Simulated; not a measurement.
**Question.** Na (bcc (W type), space group No. 229) is relaxed with plane-wave PAW LDA. What lattice parameters of the conventional cell result?

**Answer.** a = 4.053 Å.

Measured, for comparison: a (Å) 4.214 [static lattice; 0 K; as given in Daniel Mejia-Rodriguez, S. B. Trickey, Physical review. B. (2018), arXiv:1807.09216] against 4.053. The calculation is for a static lattice.

Space group Im-3m (bcc (W type)). The LDA relaxation kept the symmetry of its start.

Potentials: the earlier of the program's two PAW sets. The files were generated under PBE; for other functionals the program regenerates the frozen cores, and for LDA and PBEsol the local potential too.
